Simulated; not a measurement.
**PHS (singlet): one geometry, many settings at distance P1–S2 = 1.571 Å**

Aim: run PHS (singlet) at one geometry under a spread of methods and options, and see what each costs and gives.

Method: the settings change from run to run; program: unnamed code, Gaussian basis.

30 further runs of the same task are left out: 2 for a mislabelled method, 2 for a known fault of the program, 22 that didn't finish, 4 set aside as unsound or not needed.

### 1 What is computed

The geometry derives from a PBE0/def2-TZVP stationary point (not a proven minimum). One bond is set to the value named and the two fragments are kept rigid.

3 atoms, charge 0, spin multiplicity 1.

Atoms are counted from 1 here; the program's logs count them from 0.

Bond lengths: P1–S2 1.571 Å, S2–H3 1.372 Å. Angles: P1–S2–H3 106.9°.

As a file:

| atom | x (Å) | y (Å) | z (Å) |
| --- | --- | --- | --- |
| P1 | 0.0000 | 0.0262 | 0.8174 |
| S2 | 0.0000 | -0.0638 | -0.7511 |
| H3 | 0.0000 | 1.2243 | -1.2247 |

### 2 MP2 on UHF/def2-mTZVP

File in.yaml:

```yaml
crystal:
  periodic: [false, false, false]
  atoms:
    - {symbol: P, position_ang: [0.000000, 0.026166, 0.817369]}
    - {symbol: S, position_ang: [0.000000, -0.063761, -0.751055]}
    - {symbol: H, position_ang: [0.000000, 1.224327, -1.224710]}
basis:
  gaussian: {orbitals: def2-mTZVP}
magnetization: {spin_polarized: true, initial_magnetization: 0}
correlation: {method: mp2, electrons: outside_noble_gas}
output: {forces: true}
```

On the command line:

```bash
dft run in.yaml --threads 1 --pin off --events-out ev --progress --plain --max-ram 2393MiB
```

What it wrote:

```text
Functional definition: HF
  name "HF"
  cite "Fock, Z. Phys. 61, 126 (1930) doi:10.1007/BF01340294"
  parent pbe
  exchange = exact_x
  correlation = 0
404 factors; integrals over basis functions are off by at most 9.3e-4 eV
mean field evaluation 1: about -20098.5120 eV, gradient 7.8e0 eV
mean field evaluation 2: about -20098.8608 eV, gradient 8.2e0 eV
mean field evaluation 4: about -20099.4358 eV, gradient 1.1e0 eV
mean field evaluation 8: about -20099.4496 eV, gradient 3.3e-3 eV
mean field evaluation 16: about -20099.4653 eV, gradient 2.9e-1 eV
mean field evaluation 32: about -20099.4496 eV, gradient 7.0e-4 eV
mean field evaluation 64: about -20099.4622 eV, gradient 8.3e-1 eV
mean field -20099.46806433 eV, -738.6418274553 hartree, gradient 6.5e-6 eV, S^2 0.250479; 10 other end points of the search recorded, 0 dependent functions left out
10 core orbitals not correlated: weight in the atoms' cores, before any rotation towards them, 1.000 or more for the frozen orbitals, at most 0.000 for the correlated occupied ones
reference -20099.46806433 eV, -738.6418274553 hartree; 6, 6 occupied and 31, 31 virtual orbitals, 404 factors
second order -6.06202481 eV of doubles, -0.00000000 eV of singles
the calculation of the forces begins
Total energy: -20105.53008913 eV, -738.8646027579 hartree
Atom 0 at     0.000000     0.026166     0.817369 Å, force    -0.000000     0.607611    27.355751 eV/Å
Atom 1 at     0.000000    -0.063761    -0.751055 Å, force     0.000000    -1.771940   -25.757630 eV/Å
Atom 2 at     0.000000     1.224327    -1.224710 Å, force    -0.000000     1.164329    -1.598120 eV/Å
Dipole moment:    -0.000000     0.093495    -0.268378 e Å
```

Wall time 0.81 s (1 thread of Intel Xeon 6975P-C, shared host).

From the report: ⟨S²⟩ of the determinant 0.250 (pure singlet: 0.00).

### 3 MP2 on RHF/cc-pVDZ

File in.yaml:

```yaml
crystal:
  periodic: [false, false, false]
  atoms:
    - {symbol: P, position_ang: [0.000000, 0.026166, 0.817369]}
    - {symbol: S, position_ang: [0.000000, -0.063761, -0.751055]}
    - {symbol: H, position_ang: [0.000000, 1.224327, -1.224710]}
basis:
  gaussian: {orbitals: cc-pVDZ}
magnetization: {spin_polarized: false}
correlation: {method: mp2, electrons: valence}
accuracy: high
output: {forces: true}
```

Launched as before.

What it wrote, cut to the lines that bear on the results:

```text
Functional definition: HF
  name "HF"
  cite "Fock, Z. Phys. 61, 126 (1930) doi:10.1007/BF01340294"
  parent pbe
[...]
857 factors; integrals over basis functions are off by at most 3.2e-9 eV
[...]
mean field -20099.23234652 eV, -738.6331649857 hartree, gradient 1.7e-8 eV, S^2 0.000000; 0 other end points of the search recorded, 0 dependent functions left out; unrestricted orbitals would lower it
[...]
10 core orbitals not correlated: weight in the atoms' cores, before any rotation towards them, 1.000 or more for the frozen orbitals, at most 0.000 for the correlated occupied ones
reference -20099.23234652 eV, -738.6331649857 hartree; 6, 6 occupied and 25, 25 virtual orbitals, 857 factors
second order -6.31320425 eV of doubles, -0.00000000 eV of singles
[...]
Total energy: -20105.54555078 eV, -738.8651709628 hartree
Atom 0 at     0.000000     0.026166     0.817369 Å, force    -0.000000     0.883373    29.977012 eV/Å
Atom 1 at     0.000000    -0.063761    -0.751055 Å, force     0.000000    -2.010486   -28.545354 eV/Å
Atom 2 at     0.000000     1.224327    -1.224710 Å, force    -0.000000     1.127113    -1.431658 eV/Å
Dipole moment:     0.000000     0.081914    -0.250993 e Å
```

It took 0.84 s on 1 thread of Intel Xeon 6975P-C, shared host.

### 4 CCSDT(Q) on UHF/6-31G

File in.yaml:

```yaml
crystal:
  periodic: [false, false, false]
  atoms:
    - {symbol: P, position_ang: [0.000000, 0.026166, 0.817369]}
    - {symbol: S, position_ang: [0.000000, -0.063761, -0.751055]}
    - {symbol: H, position_ang: [0.000000, 1.224327, -1.224710]}
basis:
  gaussian: {orbitals: 6-31G, point_charges: [{charge: 1.00, position_ang: [4.546, 0.374, -0.443]}]}
magnetization: {spin_polarized: true, initial_magnetization: 0}
hamiltonian: {pseudopotentials: {relativity: none}}
correlation: {method: ccsdt_q, electrons: outside_noble_gas}
scf: {lower_state_search: off}
```

Launched as before.

What it wrote, cut to the lines that bear on the results:

```text
Functional definition: HF
  name "HF"
  cite "Fock, Z. Phys. 61, 126 (1930) doi:10.1007/BF01340294"
  parent pbe
[...]
564 factors; integrals over basis functions are off by at most 7.0e-8 eV
[...]
mean field -20093.92528945 eV, -738.4381342355 hartree, gradient 2.4e-6 eV, S^2 0.000000; 0 other end points of the search recorded, 0 dependent functions left out
10 core orbitals not correlated: weight in the atoms' cores, before any rotation towards them, 1.000 or more for the frozen orbitals, at most 0.000 for the correlated occupied ones
reference -20093.92528945 eV, -738.4381342355 hartree; 6, 6 occupied and 12, 12 virtual orbitals, 564 factors
second order -2.55031795 eV of doubles, -0.00000000 eV of singles
cycle   1  -2.87595595 eV  change   -3.3e-1 eV  update   7.4e-2
[...]
cycle  16  -3.16925019 eV  change    3.5e-7 eV  update   1.3e-6
perturbative correction -0.00491093 eV, -0.0001804733 hartree
Total energy: -20097.09945057 eV, -738.5547825052 hartree
Checks for a lower state left out: stability, starts, cluster_reference, orbital_swaps, neighbouring_geometries, increment
```

Run time: 1.1 s. Hardware: 1 thread of Intel Xeon 6975P-C, shared host.

From the report: ⟨S²⟩ of the determinant 0.000 (pure singlet: 0.00); correlation -3.1742 eV; T1 0.020; largest double amplitude 0.08.

### 5 MP2 on UHF/def2-SVP

File in.yaml:

```yaml
crystal:
  periodic: [false, false, false]
  atoms:
    - {symbol: P, position_ang: [0.000000, 0.026166, 0.817369]}
    - {symbol: S, position_ang: [0.000000, -0.063761, -0.751055]}
    - {symbol: H, position_ang: [0.000000, 1.224327, -1.224710]}
basis:
  gaussian: {orbitals: def2-SVP}
magnetization: {spin_polarized: true, initial_magnetization: 0}
correlation: {method: mp2, electrons: all}
output: {forces: true}
```

Same command.

What it wrote, cut to the lines that bear on the results:

```text
Functional definition: HF
  name "HF"
  cite "Fock, Z. Phys. 61, 126 (1930) doi:10.1007/BF01340294"
  parent pbe
[...]
370 factors; integrals over basis functions are off by at most 1.2e-3 eV
[...]
mean field -20092.96597273 eV, -738.4028799964 hartree, gradient 1.8e-6 eV, S^2 0.279993; 9 other end points of the search recorded, 0 dependent functions left out
reference -20092.96597273 eV, -738.4028799964 hartree; 16, 16 occupied and 25, 25 virtual orbitals, 370 factors
second order -6.69547053 eV of doubles, -0.00000000 eV of singles
[...]
Total energy: -20099.66144326 eV, -738.6489339999 hartree
Atom 0 at     0.000000     0.026166     0.817369 Å, force     0.000000     0.620728    27.587360 eV/Å
Atom 1 at     0.000000    -0.063761    -0.751055 Å, force    -0.000000    -1.677863   -26.028460 eV/Å
Atom 2 at     0.000000     1.224327    -1.224710 Å, force     0.000000     1.057135    -1.558900 eV/Å
Dipole moment:     0.000000     0.056123    -0.239359 e Å
```

Run time: 0.63 s. Hardware: 1 thread of Intel Xeon 6975P-C, shared host.

From the report: ⟨S²⟩ of the determinant 0.280 (pure singlet: 0.00).

### 6 CASSCF(2,3)/cc-pVDZ

File in.yaml:

```yaml
crystal:
  periodic: [false, false, false]
  atoms:
    - {symbol: P, position_ang: [0.000000, 0.026166, 0.817369]}
    - {symbol: S, position_ang: [0.000000, -0.063761, -0.751055]}
    - {symbol: H, position_ang: [0.000000, 1.224327, -1.224710]}
basis:
  gaussian: {orbitals: cc-pVDZ}
correlation: {active_space: {window: {electrons: 2, orbitals: 3}, states: [{multiplicity: 1, weights: [0.5, 0.5, 1, 1]}], root: 3}}
output: {forces: true}
```

The command is unchanged.

What it wrote, cut to the lines that bear on the results:

```text
Functional definition: HF
  name "HF"
  cite "Fock, Z. Phys. 61, 126 (1930) doi:10.1007/BF01340294"
  parent pbe
[...]
785 factors; integrals over basis functions are off by at most 1.9e-7 eV
[...]
mean field -20099.23234648 eV, -738.6331649840 hartree, gradient 6.1e-6 eV, S^2 0.000000; 0 other end points of the search recorded, 0 dependent functions left out
reference -20099.23234648 eV, -738.6331649840 hartree; 16, 16 occupied and 25, 25 virtual orbitals, 785 factors
state -20099.11645349 eV, -738.6289059955 hartree
state -20097.70085289 eV, -738.5768836327 hartree
state -20095.20786997 eV, -738.4852682002 hartree
state -20093.83954177 eV, -738.4349830666 hartree
[...]
Total energy: -20093.83954177 eV, -738.4349830666 hartree
Atom 0 at     0.000000     0.026166     0.817369 Å, force    -0.000000     3.049213    29.697336 eV/Å
Atom 1 at     0.000000    -0.063761    -0.751055 Å, force     0.000000    -6.505499   -30.065929 eV/Å
Atom 2 at     0.000000     1.224327    -1.224710 Å, force    -0.000000     3.456286     0.368593 eV/Å
Dipole moment:    -0.000000    -0.379449     0.109880 e Å
```

Run time: 0.84 s. Hardware: 1 thread of Intel Xeon 6975P-C, shared host.

From the report: 9 determinants; active occupations (of the averaged states) 0.84, 0.83, 0.33.

### 7 BCCD on RHF/cc-pVDZ

File in.yaml:

```yaml
crystal:
  periodic: [false, false, false]
  atoms:
    - {symbol: P, position_ang: [0.000000, 0.026166, 0.817369]}
    - {symbol: S, position_ang: [0.000000, -0.063761, -0.751055]}
    - {symbol: H, position_ang: [0.000000, 1.224327, -1.224710]}
basis:
  gaussian: {orbitals: cc-pVDZ}
magnetization: {spin_polarized: false}
correlation: {method: bccd, electrons: outside_noble_gas}
accuracy: high
```

Launched as before.

What it wrote, cut to the lines that bear on the results:

```text
Functional definition: HF
  name "HF"
  cite "Fock, Z. Phys. 61, 126 (1930) doi:10.1007/BF01340294"
  parent pbe
[...]
857 factors; integrals over basis functions are off by at most 3.2e-9 eV
[...]
mean field -20099.23234652 eV, -738.6331649857 hartree, gradient 1.7e-8 eV, S^2 0.000000; 0 other end points of the search recorded, 0 dependent functions left out; unrestricted orbitals would lower it
10 core orbitals not correlated: weight in the atoms' cores, before any rotation towards them, 1.000 or more for the frozen orbitals, at most 0.000 for the correlated occupied ones
reference -20099.23234652 eV, -738.6331649857 hartree; 6, 6 occupied and 25, 25 virtual orbitals, 857 factors
second order -6.31320425 eV of doubles, -0.00000000 eV of singles
cycle   1  -6.85325535 eV  change   -5.4e-1 eV  update   6.8e-2
[...]
cycle  22  -7.09542243 eV  change   1.2e-10 eV  update   1.2e-9
Total energy: -20106.32776895 eV, -738.8939169504 hartree
```

Wall time 0.75 s (1 thread of Intel Xeon 6975P-C, shared host).

From the report: correlation -7.0954 eV; largest double amplitude 0.07.

### 8 MP2 on RHF/cc-pVDZ

in.yaml, as its differences from that of step 7:

```diff
@@ -9,3 +9,4 @@
 magnetization: {spin_polarized: false}
-correlation: {method: bccd, electrons: outside_noble_gas}
-accuracy: high
+correlation: {method: mp2, electrons: outside_noble_gas}
+scf: {lower_state_search: off}
+output: {forces: true}
```

Same command.

What it wrote, cut to the lines that bear on the results:

```text
Functional definition: HF
  name "HF"
  cite "Fock, Z. Phys. 61, 126 (1930) doi:10.1007/BF01340294"
  parent pbe
[...]
429 factors; integrals over basis functions are off by at most 1.3e-3 eV
[...]
mean field -20099.23227479 eV, -738.6331623496 hartree, gradient 8.3e-6 eV, S^2 0.000000; 0 other end points of the search recorded, 0 dependent functions left out; unrestricted orbitals would lower it
10 core orbitals not correlated: weight in the atoms' cores, before any rotation towards them, 1.000 or more for the frozen orbitals, at most 0.000 for the correlated occupied ones
reference -20099.23227479 eV, -738.6331623496 hartree; 6, 6 occupied and 25, 25 virtual orbitals, 429 factors
second order -6.31316187 eV of doubles, -0.00000000 eV of singles
[...]
Total energy: -20105.54543666 eV, -738.8651667691 hartree
Atom 0 at     0.000000     0.026166     0.817369 Å, force    -0.000000     0.883357    29.977044 eV/Å
Atom 1 at     0.000000    -0.063761    -0.751055 Å, force     0.000000    -2.010439   -28.545375 eV/Å
Atom 2 at     0.000000     1.224327    -1.224710 Å, force     0.000000     1.127081    -1.431668 eV/Å
Dipole moment:     0.000000     0.081915    -0.250994 e Å
Checks for a lower state left out: starts, cluster_reference, orbital_swaps, neighbouring_geometries, increment
```

Run time: 0.3 s. Hardware: 1 thread of Intel Xeon 6975P-C, shared host.

### 9 BCCD on UHF/6-31G*

File in.yaml:

```yaml
crystal:
  periodic: [false, false, false]
  atoms:
    - {symbol: P, position_ang: [0.000000, 0.026166, 0.817369]}
    - {symbol: S, position_ang: [0.000000, -0.063761, -0.751055]}
    - {symbol: H, position_ang: [0.000000, 1.224327, -1.224710]}
basis:
  gaussian: {orbitals: "6-31G*", fitting: {mean_field: def2-universal-jkfit}}
magnetization: {spin_polarized: true, initial_magnetization: 0}
hamiltonian: {pseudopotentials: {relativity: none}}
correlation: {method: bccd, electrons: outside_noble_gas}
output: {forces: true}
```

Same command.

What it wrote, cut to the lines that bear on the results:

```text
Functional definition: HF
  name "HF"
  cite "Fock, Z. Phys. 61, 126 (1930) doi:10.1007/BF01340294"
  parent pbe
[...]
274 factors; integrals over basis functions are off by at most 7.6e-2 eV
[...]
mean field -20098.25280660 eV, -738.5971675574 hartree, gradient 1.2e-6 eV, S^2 0.261326; 12 other end points of the search recorded, 0 dependent functions left out
determinant -20098.25280660 eV, -738.5971675574 hartree, with singles and doubles -20104.82394918 eV, -738.8386525931 hartree
determinant -20097.53172903 eV, -738.5706684456 hartree, with singles and doubles -20103.75080397 eV, -738.7992152343 hartree
10 core orbitals not correlated: weight in the atoms' cores, before any rotation towards them, 1.000 or more for the frozen orbitals, at most 0.000 for the correlated occupied ones
reference -20098.25280660 eV, -738.5971675574 hartree; 6, 6 occupied and 24, 24 virtual orbitals, 274 factors
second order -5.71555943 eV of doubles, -0.00000000 eV of singles
cycle   1  -6.59171878 eV  change   -2.1e-2 eV  update   1.8e-2
[...]
cycle  17  -6.59323024 eV  change    4.8e-8 eV  update   2.7e-7
[...]
Total energy: -20104.84603684 eV, -738.8394642996 hartree
Atom 0 at     0.000000     0.026166     0.817369 Å, force     0.000000     0.715276    28.653255 eV/Å
Atom 1 at     0.000000    -0.063761    -0.751055 Å, force    -0.000000    -1.588731   -27.202607 eV/Å
Atom 2 at     0.000000     1.224327    -1.224710 Å, force     0.000000     0.873455    -1.450648 eV/Å
Dipole moment:     0.000000     0.107192    -0.273752 e Å
```

Run time: 1.9 s. Hardware: 1 thread of Intel Xeon 6975P-C, shared host.

From the report: ⟨S²⟩ of the determinant 0.261 (pure singlet: 0.00); correlation -6.5932 eV; largest double amplitude 0.07.

### 10 CCSDT on RHF/STO-3G

File in.yaml:

```yaml
crystal:
  periodic: [false, false, false]
  atoms:
    - {symbol: P, position_ang: [0.000000, 0.026166, 0.817369]}
    - {symbol: S, position_ang: [0.000000, -0.063761, -0.751055]}
    - {symbol: H, position_ang: [0.000000, 1.224327, -1.224710]}
basis:
  gaussian: {orbitals: STO-3G}
magnetization: {spin_polarized: false}
correlation: {method: ccsdt, electrons: outside_noble_gas}
scf: {lower_state_search: full}
```

Same command.

What it wrote, cut to the lines that bear on the results:

```text
Functional definition: HF
  name "HF"
  cite "Fock, Z. Phys. 61, 126 (1930) doi:10.1007/BF01340294"
  parent pbe
[...]
322 factors; integrals over basis functions are off by at most 3.3e-8 eV
[...]
mean field -19874.63107857 eV, -730.3792206286 hartree, gradient 2.5e-6 eV, S^2 0.000000; 0 other end points of the search recorded, 0 dependent functions left out; unrestricted orbitals would lower it
[...]
10 core orbitals not correlated: weight in the atoms' cores, before any rotation towards them, 1.000 or more for the frozen orbitals, at most 0.000 for the correlated occupied ones
reference -19874.63107857 eV, -730.3792206286 hartree; 6, 6 occupied and 3, 3 virtual orbitals, 322 factors
second order -1.45298275 eV of doubles, -0.00000000 eV of singles
cycle   1  -1.72379833 eV  change   -2.7e-1 eV  update   7.0e-2
[...]
cycle  14  -2.00425646 eV  change    7.9e-8 eV  update   2.9e-7
Total energy: -19876.63533502 eV, -730.4528756948 hartree
```

Run time: 0.18 s. Hardware: 1 thread of Intel Xeon 6975P-C, shared host.

From the report: correlation -2.0043 eV; T1 0.020; largest double amplitude 0.10.

### 11 The runs in one table

| level | correlated | functions | energy (eV) | time |
| --- | --- | --- | --- | --- |
| MP2 on UHF/def2-mTZVP | outside noble gas | 47 | -20105.5301 | 0.81 s |
| MP2 on RHF/cc-pVDZ | valence | 41 | -20105.5456 | 0.84 s |
| CCSDT(Q) on UHF/6-31G (beside a point charge) | outside noble gas | 28 | -20097.0995 | 1.1 s |
| MP2 on UHF/def2-SVP | all | 41 | -20099.6614 | 0.63 s |
| CASSCF(2,3)/cc-pVDZ (excited root 3 of an average) |  | 41 | -20093.8395 | 0.84 s |
| BCCD on RHF/cc-pVDZ | outside noble gas | 41 | -20106.3278 | 0.75 s |
| MP2 on RHF/cc-pVDZ | outside noble gas | 41 | -20105.5454 | 0.3 s |
| BCCD on UHF/6-31G* | outside noble gas | 40 | -20104.8460 | 1.9 s |
| CCSDT on RHF/STO-3G | outside noble gas | 19 | -19876.6353 | 0.18 s |

### 12 Outcome

| quantity | value |
| --- | --- |
| runs | 9 |
| quickest | CCSDT on RHF/STO-3G, 0.18 s |
| slowest | BCCD on UHF/6-31G*, 1.9 s |

**Reading.** Total energies in different bases, with other cores or another treatment of relativity can't be set against each other. BCCD on UHF/6-31G* took 11 times as long as CCSDT on RHF/STO-3G; the jobs differ in more than the method.
